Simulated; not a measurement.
**B3 (quartet): from Hartree-Fock to the top rungs at distance B1–B2 = 4.084 Å, 6-31G**

Aim: climb from Hartree-Fock through coupled cluster and multireference methods for B3 (quartet) at one geometry and basis, and see what each rung misses.

Computed with an electronic-structure code, Gaussian basis. Level: 6-31G, core rule «outside noble gas», up to 3 orbitals frozen.

Plan: UHF; CCSD(T) on ROHF; CCSD(T) on UHF; BCCD(T) on ROHF; CISD as a restricted active space (open shells left free, so some higher excitations enter); CCSDT(Q) on ROHF; CCSDT(Q) on UHF; CCSDTQ on ROHF; CASSCF and MRCISD+Q, 5 electrons in 5 orbitals; CASSCF and NEVPT2, 5 electrons in 5 orbitals; CASSCF and MRCISD+Q, 9 electrons in 12 orbitals; CASSCF and NEVPT2, 9 electrons in 12 orbitals; Full CI.

4 further runs of the same task are left out: 1 for a known fault of the program, 3 that didn't finish. Runs told in other sessions of the task aren't counted.

## Step 1: The geometry

The geometry derives from a PBE0/def2-TZVP stationary point (not a proven minimum). One bond is set to the value named and the two fragments are kept rigid.

3 atoms, charge 0, spin multiplicity 4.

Atoms are counted from 1 here; the program's logs count them from 0.

Bond lengths: B2–B3 1.522 Å.

In the tables R marks a restricted open-shell determinant and U an unrestricted one; 'valence' is the active space of 9 electrons in 12 orbitals; 'pair' is the active space of 5 electrons in 5 orbitals; energies count from the table's Hartree-Fock row.

## Step 2: UHF

File in.yaml:

```yaml
crystal:
  periodic: [false, false, false]
  atoms:
    - {symbol: B, position_ang: [0.000000, 0.000000, 3.229833]}
    - {symbol: B, position_ang: [0.000000, 0.000000, -0.854167]}
    - {symbol: B, position_ang: [0.000000, 0.000000, -2.375667]}
basis:
  gaussian: {orbitals: 6-31G}
magnetization: {spin_polarized: true, initial_magnetization: 3}
hamiltonian: {xc: hf}
output: {orbitals: {seedname: orbitals}}
```

Command:

```sh
dft run in.yaml --threads 1 --pin off --events-out ev --progress --plain --max-ram 2560MiB --backend cpu
```

Log:

```text
Functional definition: HF
  name "HF"
  cite "Fock, Z. Phys. 61, 126 (1930) doi:10.1007/BF01340294"
  parent pbe
  exchange = exact_x
  correlation = 0
378 factors; integrals over basis functions are off by at most 1.5e-4 eV
mean field evaluation 1: about -1998.0511 eV, gradient 1.1e1 eV
mean field evaluation 2: about -1998.0645 eV, gradient 1.1e1 eV
mean field evaluation 4: about -1999.6956 eV, gradient 4.9e0 eV
mean field evaluation 8: about -2000.7755 eV, gradient 5.3e0 eV
mean field evaluation 16: about -2004.6678 eV, gradient 2.1e-4 eV
mean field evaluation 32: about -2001.3756 eV, gradient 5.3e0 eV
mean field evaluation 64: about -2004.3552 eV, gradient 2.1e0 eV
mean field evaluation 96: about -2003.7238 eV, gradient 2.3e0 eV
mean field evaluation 128: about -2002.9711 eV, gradient 5.8e-1 eV
mean field evaluation 160: about -1939.0733 eV, gradient 5.6e1 eV
mean field evaluation 192: about -2001.4502 eV, gradient 6.1e-1 eV
mean field -2004.66777983 eV, -73.6701820962 hartree, gradient 7.3e-6 eV, S^2 4.737883; 6 other end points of the search recorded, 0 dependent functions left out
reference -2004.66777983 eV, -73.6701820962 hartree; 9, 6 occupied and 18, 21 virtual orbitals, 378 factors
Total energy: -2004.66777983 eV, -73.6701820962 hartree
```

Wall time 0.36 s (1 thread of AMD EPYC 7R13, shared host).

From the report: ⟨S²⟩ of the determinant 4.738 (pure quartet: 3.75). The determinant of HF (⟨S²⟩ 4.74) is far from a pure spin state, so its energy mixes those of several spin states; that is harmless only where they are near-degenerate.

## Step 3: CCSD(T) on ROHF

Changes to in.yaml since step 2:

```diff
@@ -8,4 +8,3 @@
   gaussian: {orbitals: 6-31G}
-magnetization: {spin_polarized: true, initial_magnetization: 3}
-hamiltonian: {xc: hf}
-output: {orbitals: {seedname: orbitals}}
+magnetization: {spin_polarized: false, initial_magnetization: 3}
+correlation: {method: ccsd_t, electrons: outside_noble_gas}
```

The command is unchanged.

Log, cut to the lines that bear on the results:

```text
Functional definition: HF
  name "HF"
  cite "Fock, Z. Phys. 61, 126 (1930) doi:10.1007/BF01340294"
  parent pbe
[...]
378 factors; integrals over basis functions are off by at most 1.5e-4 eV
[...]
mean field -2002.42203281 eV, -73.5876524155 hartree, gradient 4.2e-6 eV, S^2 3.750000; 49 other end points of the search recorded, 0 dependent functions left out
[...]
determinant -2002.42203281 eV, -73.5876524155 hartree, with singles and doubles -2006.22434405 eV, -73.7273847762 hartree
determinant -2002.41946119 eV, -73.5875579099 hartree, with singles and doubles -2006.22013992 eV, -73.7272302772 hartree
determinant -2002.36200428 eV, -73.5854464077 hartree, with singles and doubles -2006.22010996 eV, -73.7272291762 hartree
determinant -2002.35527761 eV, -73.5851992069 hartree, with singles and doubles -2006.21495408 eV, -73.7270397010 hartree
[...]
determinant -2000.33827565 eV, -73.5110757523 hartree, with singles and doubles -2006.66559986 eV, -73.7436006282 hartree
determinant -2000.33827565 eV, -73.5110757523 hartree, with singles and doubles -2007.57585141 eV, -73.7770517556 hartree
unrestricted determinant -2004.66777983 eV, -73.6701820962 hartree, S^2 4.7379
3 core orbitals not correlated: weight in the atoms' cores, before any rotation towards them, 1.000 or more for the frozen orbitals, at most 0.000 for the correlated occupied ones
reference -2001.42074073 eV, -73.5508556101 hartree; 6, 3 occupied and 18, 21 virtual orbitals, 378 factors
second order -3.80652506 eV of doubles, -0.02012489 eV of singles
cycle   1  -6.15429423 eV  change   -1.2e-6 eV  update   1.6e-6
cycle   2  -6.15429325 eV  change    9.8e-7 eV  update   1.2e-6
perturbative correction -0.13503810 eV, -0.0049625587 hartree
WARN: the results are in doubt because among natural orbitals the method converges to other amplitudes
Total energy: -2007.71007208 eV, -73.7819842743 hartree
In doubt: among natural orbitals the method converges to other amplitudes
```

It took 6 s on 1 thread of AMD EPYC 7R13, shared host.

From the report: correlation -6.2893 eV; T1 0.291; largest double amplitude 0.18. Mind the lines of doubt at the end of the log.

## Step 4: CCSD(T) on UHF

Changes to in.yaml since step 3:

```diff
@@ -8,3 +8,3 @@
   gaussian: {orbitals: 6-31G}
-magnetization: {spin_polarized: false, initial_magnetization: 3}
+magnetization: {spin_polarized: true, initial_magnetization: 3}
 correlation: {method: ccsd_t, electrons: outside_noble_gas}
```

Same command.

Log, cut to the lines that bear on the results:

```text
Functional definition: HF
  name "HF"
  cite "Fock, Z. Phys. 61, 126 (1930) doi:10.1007/BF01340294"
  parent pbe
[...]
378 factors; integrals over basis functions are off by at most 1.5e-4 eV
[...]
mean field -2004.66777983 eV, -73.6701820962 hartree, gradient 7.3e-6 eV, S^2 4.737883; 30 other end points of the search recorded, 0 dependent functions left out
determinant -2004.66777983 eV, -73.6701820962 hartree, with singles and doubles -2007.62196411 eV, -73.7787463662 hartree
determinant -2004.65130901 eV, -73.6695768047 hartree, with singles and doubles -2007.59085456 eV, -73.7776031111 hartree
determinant -2003.94583045 eV, -73.6436509459 hartree, with singles and doubles -2007.31032557 eV, -73.7672938608 hartree
determinant -2003.92660577 eV, -73.6429444518 hartree, with singles and doubles -2007.27768856 eV, -73.7660944727 hartree
[...]
determinant -2003.90017581 eV, -73.6419731686 hartree, with singles and doubles -2007.29734019 eV, -73.7668166570 hartree
determinant -2002.07530314 eV, -73.5749103349 hartree, with singles and doubles -2007.23043720 eV, -73.7643580174 hartree
determinant -2002.05825820 eV, -73.5742839450 hartree, with singles and doubles -2007.19908363 eV, -73.7632057950 hartree
determinant -2001.45074310 eV, -73.5519581770 hartree, with singles and doubles -2006.60603713 eV, -73.7414117381 hartree
3 core orbitals not correlated: weight in the atoms' cores, before any rotation towards them, 1.000 or more for the frozen orbitals, at most 0.000 for the correlated occupied ones
reference -2004.66777983 eV, -73.6701820962 hartree; 6, 3 occupied and 18, 21 virtual orbitals, 378 factors
second order -1.97233451 eV of doubles, -0.00000000 eV of singles
cycle   1  -2.95527037 eV  change    1.5e-6 eV  update   5.7e-6
perturbative correction -0.05372910 eV, -0.0019745078 hartree
Total energy: -2007.67677930 eV, -73.7807607870 hartree
```

Run time: 5 s. Hardware: 1 thread of AMD EPYC 7R13, shared host.

From the report: ⟨S²⟩ of the determinant 4.738 (pure quartet: 3.75); correlation -3.0090 eV; T1 0.018; largest double amplitude 0.14. The determinant of CCSD(T) (⟨S²⟩ 4.74) is far from a pure spin state, so its energy mixes those of several spin states; high orders of coupled cluster remove much of that, low ones don't.

## Step 5: BCCD(T) on ROHF

Changes to in.yaml since step 4:

```diff
@@ -8,3 +8,3 @@
   gaussian: {orbitals: 6-31G}
-magnetization: {spin_polarized: true, initial_magnetization: 3}
-correlation: {method: ccsd_t, electrons: outside_noble_gas}
+magnetization: {spin_polarized: false, initial_magnetization: 3}
+correlation: {method: bccd_t, electrons: outside_noble_gas}
```

Same command.

Log, cut to the lines that bear on the results:

```text
Functional definition: HF
  name "HF"
  cite "Fock, Z. Phys. 61, 126 (1930) doi:10.1007/BF01340294"
  parent pbe
[...]
378 factors; integrals over basis functions are off by at most 1.5e-4 eV
[...]
mean field -2002.42203281 eV, -73.5876524155 hartree, gradient 4.2e-6 eV, S^2 3.750000; 49 other end points of the search recorded, 0 dependent functions left out
[...]
determinant -2002.42203281 eV, -73.5876524155 hartree, with singles and doubles -2006.22434405 eV, -73.7273847762 hartree
determinant -2002.41946119 eV, -73.5875579099 hartree, with singles and doubles -2006.22013992 eV, -73.7272302772 hartree
determinant -2002.36200428 eV, -73.5854464077 hartree, with singles and doubles -2006.22010996 eV, -73.7272291762 hartree
determinant -2002.35527761 eV, -73.5851992069 hartree, with singles and doubles -2006.21495408 eV, -73.7270397010 hartree
[...]
determinant -2000.33827565 eV, -73.5110757523 hartree, with singles and doubles -2006.66559986 eV, -73.7436006282 hartree
determinant -2000.33827565 eV, -73.5110757523 hartree, with singles and doubles -2007.57585141 eV, -73.7770517556 hartree
unrestricted determinant -2004.66777983 eV, -73.6701820962 hartree, S^2 4.7379
3 core orbitals not correlated: weight in the atoms' cores, before any rotation towards them, 1.000 or more for the frozen orbitals, at most 0.000 for the correlated occupied ones
reference -2001.42074073 eV, -73.5508556101 hartree; 6, 3 occupied and 18, 21 virtual orbitals, 378 factors
second order -3.80652506 eV of doubles, -0.02012489 eV of singles
cycle   1  -6.41872604 eV  change   -2.6e-1 eV  update   1.0e-1
[...]
cycle  30  -6.19786653 eV  change   -8.7e-7 eV  update   3.6e-6
perturbative correction -0.05629414 eV, -0.0020687715 hartree
WARN: these amplitudes may be one of several solutions (largest doubles amplitude 0.14, level shift 4.76 eV)
Total energy: -2007.67490141 eV, -73.7806917757 hartree
```

It took 8 s on 1 thread of AMD EPYC 7R13, shared host.

From the report: correlation -6.2542 eV; largest double amplitude 0.14. The report flags that the cluster equations may have other roots.

## Step 6: CISD as a restricted active space (open shells left free, so some higher excitations enter)

Changes to in.yaml since step 5:

```diff
@@ -9,2 +9,2 @@
 magnetization: {spin_polarized: false, initial_magnetization: 3}
-correlation: {method: bccd_t, electrons: outside_noble_gas}
+correlation: {active_space: {ras: {orbitals: [3, 3, 18], electrons: 9, max_holes: 2, max_particles: 2}, fixed_orbitals: true}}
```

Same command.

Log, cut to the lines that bear on the results:

```text
Functional definition: HF
  name "HF"
  cite "Fock, Z. Phys. 61, 126 (1930) doi:10.1007/BF01340294"
  parent pbe
[...]
378 factors; integrals over basis functions are off by at most 1.5e-4 eV
[...]
mean field -2002.42203281 eV, -73.5876524155 hartree, gradient 4.2e-6 eV, S^2 3.750000; 34 other end points of the search recorded, 0 dependent functions left out
reference -2002.42203281 eV, -73.5876524155 hartree; 9, 6 occupied and 18, 21 virtual orbitals, 378 factors
state -2005.77479789 eV, -73.7108642593 hartree
Total energy: -2005.77479789 eV, -73.7108642593 hartree
```

It took 3 s on 1 thread of AMD EPYC 7R13, shared host.

From the report: 10,678 determinants.

## Step 7: CCSDT(Q) on ROHF

Changes to in.yaml since step 6:

```diff
@@ -9,2 +9,2 @@
 magnetization: {spin_polarized: false, initial_magnetization: 3}
-correlation: {active_space: {ras: {orbitals: [3, 3, 18], electrons: 9, max_holes: 2, max_particles: 2}, fixed_orbitals: true}}
+correlation: {method: ccsdt_q, electrons: outside_noble_gas}
```

Launched as before.

Log, cut to the lines that bear on the results:

```text
Functional definition: HF
  name "HF"
  cite "Fock, Z. Phys. 61, 126 (1930) doi:10.1007/BF01340294"
  parent pbe
[...]
597 factors; integrals over basis functions are off by at most 1.0e-7 eV
[...]
mean field -2002.42204877 eV, -73.5876530018 hartree, gradient 4.2e-6 eV, S^2 3.750000; 50 other end points of the search recorded, 0 dependent functions left out
[...]
determinant -2002.42204877 eV, -73.5876530018 hartree, with singles and doubles -2006.22437816 eV, -73.7273860295 hartree
determinant -2002.41947726 eV, -73.5875585008 hartree, with singles and doubles -2006.22017410 eV, -73.7272315334 hartree
determinant -2002.36202173 eV, -73.5854470490 hartree, with singles and doubles -2006.22014833 eV, -73.7272305864 hartree
determinant -2002.35529636 eV, -73.5851998961 hartree, with singles and doubles -2006.21498909 eV, -73.7270409878 hartree
[...]
determinant -2000.33832937 eV, -73.5110777262 hartree, with singles and doubles -2006.66564629 eV, -73.7436023344 hartree
determinant -2000.33832937 eV, -73.5110777262 hartree, with singles and doubles -2007.57592710 eV, -73.7770545370 hartree
unrestricted determinant -2004.66784499 eV, -73.6701844907 hartree, S^2 4.7379
3 core orbitals not correlated: weight in the atoms' cores, before any rotation towards them, 1.000 or more for the frozen orbitals, at most 0.000 for the correlated occupied ones
reference -2001.42077383 eV, -73.5508568267 hartree; 6, 3 occupied and 18, 21 virtual orbitals, 597 factors
second order -3.80656694 eV of doubles, -0.02012427 eV of singles
cycle   1  -6.15433514 eV  change    6.1e-7 eV  update   3.5e-2
[...]
cycle  77  -6.28599310 eV  change   -4.1e-8 eV  update   1.3e-7
perturbative correction -0.02749976 eV, -0.0010105977 hartree
WARN: these amplitudes may be one of several solutions (largest doubles amplitude 0.65, level shift 4.76 eV)
Total energy: -2007.73426670 eV, -73.7828734102 hartree
```

Run time: 23 s. Hardware: 1 thread of AMD EPYC 7R13, shared host.

From the report: correlation -6.3135 eV; T1 0.170; largest double amplitude 0.65. The report flags that the cluster equations may have other roots.

## Step 8: CCSDT(Q) on UHF

Changes to in.yaml since step 7:

```diff
@@ -8,3 +8,3 @@
   gaussian: {orbitals: 6-31G}
-magnetization: {spin_polarized: false, initial_magnetization: 3}
+magnetization: {spin_polarized: true, initial_magnetization: 3}
 correlation: {method: ccsdt_q, electrons: outside_noble_gas}
```

Launched as before.

Log, cut to the lines that bear on the results:

```text
Functional definition: HF
  name "HF"
  cite "Fock, Z. Phys. 61, 126 (1930) doi:10.1007/BF01340294"
  parent pbe
[...]
597 factors; integrals over basis functions are off by at most 1.0e-7 eV
[...]
mean field -2004.66784499 eV, -73.6701844907 hartree, gradient 7.3e-6 eV, S^2 4.737883; 30 other end points of the search recorded, 0 dependent functions left out
determinant -2004.66784499 eV, -73.6701844907 hartree, with singles and doubles -2007.62203162 eV, -73.7787488469 hartree
determinant -2004.65137390 eV, -73.6695791892 hartree, with singles and doubles -2007.59092427 eV, -73.7776056730 hartree
determinant -2003.94588126 eV, -73.6436528128 hartree, with singles and doubles -2007.31037751 eV, -73.7672957697 hartree
determinant -2003.92666126 eV, -73.6429464912 hartree, with singles and doubles -2007.27774833 eV, -73.7660966694 hartree
[...]
determinant -2003.90023566 eV, -73.6419753680 hartree, with singles and doubles -2007.29740403 eV, -73.7668190029 hartree
determinant -2002.07535491 eV, -73.5749122377 hartree, with singles and doubles -2007.23049050 eV, -73.7643599762 hartree
determinant -2002.05830825 eV, -73.5742857845 hartree, with singles and doubles -2007.19913530 eV, -73.7632076938 hartree
determinant -2001.45077506 eV, -73.5519593516 hartree, with singles and doubles -2006.60608228 eV, -73.7414133973 hartree
3 core orbitals not correlated: weight in the atoms' cores, before any rotation towards them, 1.000 or more for the frozen orbitals, at most 0.000 for the correlated occupied ones
reference -2004.66784499 eV, -73.6701844907 hartree; 6, 3 occupied and 18, 21 virtual orbitals, 597 factors
second order -1.97234961 eV of doubles, -0.00000000 eV of singles
cycle   1  -2.53156654 eV  change   -5.6e-1 eV  update   8.3e-2
[...]
cycle  72  -3.04547310 eV  change    1.1e-7 eV  update   8.0e-7
perturbative correction -0.00907343 eV, -0.0003334423 hartree
Total energy: -2007.72239152 eV, -73.7824370051 hartree
```

Run time: 20 s. Hardware: 1 thread of AMD EPYC 7R13, shared host.

From the report: ⟨S²⟩ of the determinant 4.738 (pure quartet: 3.75); correlation -3.0545 eV; T1 0.027; largest double amplitude 0.20. The determinant of CCSDT(Q) (⟨S²⟩ 4.74) is far from a pure spin state, so its energy mixes those of several spin states; high orders of coupled cluster remove much of that, low ones don't.

## Step 9: CCSDTQ on ROHF

Changes to in.yaml since step 8:

```diff
@@ -8,3 +8,3 @@
   gaussian: {orbitals: 6-31G}
-magnetization: {spin_polarized: true, initial_magnetization: 3}
-correlation: {method: ccsdt_q, electrons: outside_noble_gas}
+magnetization: {spin_polarized: false, initial_magnetization: 3}
+correlation: {method: ccsdtq, electrons: outside_noble_gas}
```

Command:

```sh
dft run in.yaml --threads 2 --pin off --events-out ev --progress --plain --max-ram 15360MiB --backend cuda --devices 0, --max-vram 18GiB
```

Log, cut to the lines that bear on the results:

```text
Functional definition: HF
  name "HF"
  cite "Fock, Z. Phys. 61, 126 (1930) doi:10.1007/BF01340294"
  parent pbe
[...]
597 factors; integrals over basis functions are off by at most 1.0e-7 eV
[...]
mean field -2002.42204877 eV, -73.5876530018 hartree, gradient 4.2e-6 eV, S^2 3.750000; 50 other end points of the search recorded, 0 dependent functions left out
[...]
determinant -2002.42204877 eV, -73.5876530018 hartree, with singles and doubles -2006.22437348 eV, -73.7273858575 hartree
determinant -2002.41947726 eV, -73.5875585008 hartree, with singles and doubles -2006.22016970 eV, -73.7272313715 hartree
determinant -2002.36202173 eV, -73.5854470490 hartree, with singles and doubles -2006.22014085 eV, -73.7272303115 hartree
determinant -2002.35529636 eV, -73.5851998961 hartree, with singles and doubles -2006.21498231 eV, -73.7270407386 hartree
[...]
determinant -2001.42077383 eV, -73.5508568267 hartree, with singles and doubles -2007.57510818 eV, -73.7770244424 hartree
determinant -2000.33832937 eV, -73.5110777262 hartree, with singles and doubles -2006.66564384 eV, -73.7436022443 hartree
determinant -2000.33832937 eV, -73.5110777262 hartree, with singles and doubles -2007.57591985 eV, -73.7770542705 hartree
unrestricted determinant -2004.66784499 eV, -73.6701844907 hartree, S^2 4.7379
3 core orbitals not correlated: weight in the atoms' cores, before any rotation towards them, 1.000 or more for the frozen orbitals, at most 0.000 for the correlated occupied ones
reference -2001.42077383 eV, -73.5508568267 hartree; 6, 3 occupied and 18, 21 virtual orbitals, 597 factors
second order -3.80656694 eV of doubles, -0.02012427 eV of singles
cycle   1  -6.15433363 eV  change    7.2e-7 eV  update   3.5e-2
[...]
cycle 126  -6.30479688 eV  change   7.7e-10 eV  update   2.8e-7
WARN: these amplitudes may be one of several solutions (largest doubles amplitude 0.71, level shift 4.76 eV)
Total energy: -2007.72557071 eV, -73.7825538384 hartree
```

It took 2 min on 1 × H100 (card shared with other runs) with 2 threads of AMD EPYC 7R13, shared host; peak host memory 0.9 GiB.

From the report: correlation -6.3048 eV; T1 0.149; largest double amplitude 0.71. The report flags that the cluster equations may have other roots.

## Step 10: CASSCF and MRCISD+Q, 5 electrons in 5 orbitals

Changes to in.yaml since step 9:

```diff
@@ -9,2 +9,2 @@
 magnetization: {spin_polarized: false, initial_magnetization: 3}
-correlation: {method: ccsdtq, electrons: outside_noble_gas}
+correlation: {method: fic_mrcisd_q, electrons: outside_noble_gas, active_space: {window: {electrons: 5, orbitals: 5}}}
```

Command:

```sh
dft run in.yaml --threads 1 --pin off --events-out ev --progress --plain --max-ram 2560MiB --backend cpu
```

Log, cut to the lines that bear on the results:

```text
Functional definition: HF
  name "HF"
  cite "Fock, Z. Phys. 61, 126 (1930) doi:10.1007/BF01340294"
  parent pbe
[...]
378 factors; integrals over basis functions are off by at most 1.5e-4 eV
[...]
mean field -2002.42203281 eV, -73.5876524155 hartree, gradient 4.2e-6 eV, S^2 3.750000; 34 other end points of the search recorded, 0 dependent functions left out
reference -2002.42203281 eV, -73.5876524155 hartree; 9, 6 occupied and 18, 21 virtual orbitals, 378 factors
state -2004.66887081 eV, -73.6702221891 hartree
contracted CI cycle   1: correlation 0.00000000 eV, 0.0000000000 hartree, residual 9.75e0 eV
contracted CI cycle   2: correlation -2.62096852 eV, -0.0963188165 hartree, residual 2.01e0 eV
contracted CI cycle   3: correlation -2.76398912 eV, -0.1015747268 hartree, residual 6.04e-1 eV
contracted CI cycle   4: correlation -2.77421928 eV, -0.1019506780 hartree, residual 1.94e-1 eV
contracted CI cycle   5: correlation -2.77543809 eV, -0.1019954684 hartree, residual 8.27e-2 eV
contracted CI cycle   6: correlation -2.77567444 eV, -0.1020041541 hartree, residual 2.73e-2 eV
contracted CI cycle   7: correlation -2.77569787 eV, -0.1020050154 hartree, residual 9.86e-3 eV
contracted CI cycle   8: correlation -2.77570056 eV, -0.1020051141 hartree, residual 4.39e-3 eV
contracted CI cycle   9: correlation -2.77570124 eV, -0.1020051390 hartree, residual 1.82e-3 eV
contracted CI cycle  10: correlation -2.77570133 eV, -0.1020051426 hartree, residual 7.28e-4 eV
state -2004.66887081 eV, -73.6702221891 hartree; corrected -2007.74404964 eV, -73.7832329263 hartree
Total energy: -2007.74404964 eV, -73.7832329263 hartree
```

Wall time 2.4 s (1 thread of AMD EPYC 7R13, shared host).

From the report: 11 determinants; active occupations 1.15, 1.00, 1.00, 1.00, 0.85.

(Part 1 of 2 ends here.)
